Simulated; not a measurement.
In LDA (plane waves, PAW), SnPd₃ in the Cu3Au type structure (Pm-3m) relaxes to a = 3.938 Å. Sn has 12 nearest neighbours from 2.78 Å (cuboctahedral); Pd has 12 nearest neighbours from 2.78 Å (cuboctahedral). Against the elements it lies at -0.54 eV/atom, with no fitted shifts.

Electronic character: metallic (no gap).

The bulk modulus is 1960 kbar. The relaxed-ion elastic constants in GPa are C11 = 268, C12 = 161, C44 = 87.3. The elastic constants imply a Debye temperature near 331 K. The highest mode at Γ lies at 214 cm^-1.

Measured, for comparison: ΔH_f (eV/atom) -0.60 [room temperature; 298 K; as given in Amanda Wang, Ryan Kingsbury, Matthew McDermott et al., Scientific Reports (2021), doi:10.1038/s41598-021-94550-5] against -0.54. The calculation is for a static lattice.

The first step of the workflow began from a Materials Project structure, measured or hypothetical; the Crystallography Open Database files this formula in space group No. 221, but the cells were not matched. Its standing as an ambient phase is unchecked. The cell was relaxed with LDA under the symmetry of its start; of distortions, only those at the zone centre were tested. No spin polarisation was allowed. As this level gives no gap, shear constants depend on the k-mesh and smearing (Fermi–Dirac, 0.1 eV here). As this level gives no gap, phonon frequencies hold no LO–TO term and depend on the k-mesh and smearing (Fermi–Dirac, 0.1 eV here). The references are the lowest solids computed at this level, not always the standard phases. Scalar-relativistic: spin–orbit coupling is off unless named, which matters more the heavier the elements.

Potentials: the later of the program's two PAW sets.
